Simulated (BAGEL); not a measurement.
**F2 (fluorine) at HF/cc-pVTZ (density fitting with qzvpp-jkfit)**

Aim: the vertical ionisation energy of F2 (fluorine) at HF/cc-pVTZ (density fitting with qzvpp-jkfit), from 2 runs. 

The results are computed with BAGEL 1.2.2.

2 further runs of the same task are left out: 2 set aside as unsound or not needed. Runs told in other sessions of the task aren't counted.

**The experiment to reproduce.**

NIST CCCBDB; in doubt, as an older value, an estimate or one at odds with other calculations quotes, for the gas: vertical ionisation energy 15.7 eV.

The results are compared with them further down.

## 1. The structure to begin with

The species is F2 (2 atoms), meant as a singlet with charge 0. As SMILES, `FF`. Geometry: relaxed at PBE0-D4/def2-TZVP.

Bond lengths: F1–F2 1.376 Å.

## 2. The energy at HF/cc-pVTZ (density fitting with qzvpp-jkfit)

Input file job.json:

```json
{ "bagel": [

{
  "title": "molecule",
  "basis": "cc-pvtz.json",
  "df_basis": "qzvpp-jkfit",
  "angstrom": true,
  "geometry": [
    { "atom": "F", "xyz": [   -0.583900,    0.212400,   -0.295000 ] },
    { "atom": "F", "xyz": [    0.583900,   -0.212400,    0.295000 ] }
  ]
},
{
  "title": "hf"
},
{
  "title": "print",
  "file": "orbitals.molden",
  "orbitals": true
}

]}
```

The basis set cc-pVTZ is read from a file made from the Basis Set Exchange's data (not shown).

Started as:

```sh
$ BAGEL_NUM_THREADS=1 BAGEL job.json > job.out
```

Standard output:

```text
* using 1 threads per process

  ===============================================================
  ===============================================================

  *** Geometry ***

  { "atom" : "F", "xyz" : [     -1.103411,      0.401378,     -0.557469 ] },
  { "atom" : "F", "xyz" : [      1.103411,     -0.401378,      0.557469 ] },

  Number of auxiliary basis functions:      154

  Since a DF basis is specified, we compute 2- and 3-index integrals:
    o Being stored without compression. Storage requirement is 0.004 GB

  Number of basis functions:       60
  Number of electrons      :       18

    * METHOD: MOLECULE                             0.03

  *** RHF ***

  === Nuclear Repulsion ===
    31.1594507482

      * DIIS with orbital gradients will be used.

  === RHF iteration (cc-pvtz.json) ===
      0       -198.71368181          0.01428481           0.00
      1       -198.75125073          0.00372989           0.00
      2       -198.75575719          0.00092287           0.00
      3       -198.75595651          0.00016884           0.00
      4       -198.75596375          0.00001870           0.00
      5       -198.75596384          0.00000421           0.00
      6       -198.75596385          0.00000034           0.00
      7       -198.75596385          0.00000004           0.00
      8       -198.75596385          0.00000001           0.00
    * SCF iteration converged.

    * Permanent dipole moment:
           (    0.000000,    -0.000000,     0.000000) a.u.

    * METHOD: HF                                   0.06

    * METHOD: PRINT                                0.01

  ===============================================================
```

Wall time 0.22 s (1 thread of Arm Neoverse V1, shared host).

## 3. The doublet cation at the same level

Input file calc.json:

```json
{ "bagel" : [

{
  "title" : "molecule",
  "basis" : "cc-pvtz.json",
  "df_basis" : "qzvpp-jkfit",
  "angstrom" : true,
  "geometry" : [
    { "atom" : "F", "xyz" : [      -0.583900,       0.212400,      -0.295000 ] },
    { "atom" : "F", "xyz" : [       0.583900,      -0.212400,       0.295000 ] }
  ]
},

{ "title" : "uhf", "charge" : 1, "nopen" : 1 },

{ "title" : "print", "file" : "orbitals.molden", "orbitals" : true }

]}
```

The basis set cc-pVTZ is read from a file made from the Basis Set Exchange's data (not shown).

Started as:

```sh
$ BAGEL_NUM_THREADS=1 BAGEL calc.json > calc.out
```

Standard output:

```text
* using 1 threads per process

  ===============================================================
  ===============================================================

  *** Geometry ***

  { "atom" : "F", "xyz" : [     -1.103411,      0.401378,     -0.557469 ] },
  { "atom" : "F", "xyz" : [      1.103411,     -0.401378,      0.557469 ] },

  Number of auxiliary basis functions:      154

  Since a DF basis is specified, we compute 2- and 3-index integrals:
    o Being stored without compression. Storage requirement is 0.004 GB

  Number of basis functions:       60
  Number of electrons      :       18

    * METHOD: MOLECULE                             0.03

  *** Open-shell HF ***

  === Nuclear Repulsion ===
    31.1594507482

      * DIIS with orbital gradients will be used.

  === UHF iteration (cc-pvtz.json) ===
      0       -198.12184217          0.03459531           0.01
      1       -198.16611099          0.00786683           0.01
      2       -198.16912870          0.00158556           0.01
      3       -198.16947514          0.00030035           0.01
      4       -198.16956391          0.00004991           0.01
      5       -198.16957147          0.00002116           0.01
      6       -198.16957333          0.00000418           0.01
      7       -198.16957341          0.00000149           0.01
      8       -198.16957342          0.00000023           0.01
      9       -198.16957342          0.00000008           0.01
     10       -198.16957342          0.00000001           0.01
     11       -198.16957342          0.00000000           0.01
    * SCF iteration converged.

    * S^2 (UHF) is 0.7685

    * Permanent dipole moment:
           (   -0.000000,     0.000000,    -0.000000) a.u.

    * METHOD: UHF                                  0.12

    * METHOD: PRINT                                0.01

  ===============================================================
```

Run time: 0.28 s. Hardware: 1 thread of Arm Neoverse V1, shared host.

## 4. Results

Level: HF/cc-pVTZ (density fitting with qzvpp-jkfit).

| quantity | value |
| --- | --- |
| singlet F2: total energy | -198.75596 Eh |
| singlet F2: dipole moment | 0.00 D |
| singlet F2: HOMO energy | -17.88 eV |
| singlet F2: LUMO energy | 3.37 eV |
| singlet F2: HOMO–LUMO gap | 21.25 eV |
| doublet cation: total energy | -198.16957 Eh |
| doublet cation: ⟨S²⟩ | 0.768 |
| vertical ionisation energy (to the doublet cation) | 15.956 eV |

What this shows: Removing an electron at fixed nuclei costs 15.96 eV (368 kcal/mol). −ε(HOMO) before ionisation, 17.88 eV, is 1.93 eV above this ionisation energy. The measured vertical value is 15.70 eV (NIST CCCBDB; in doubt, as an older value, an estimate or one at odds with other calculations): this level is 0.26 eV (1.6 %) too high.
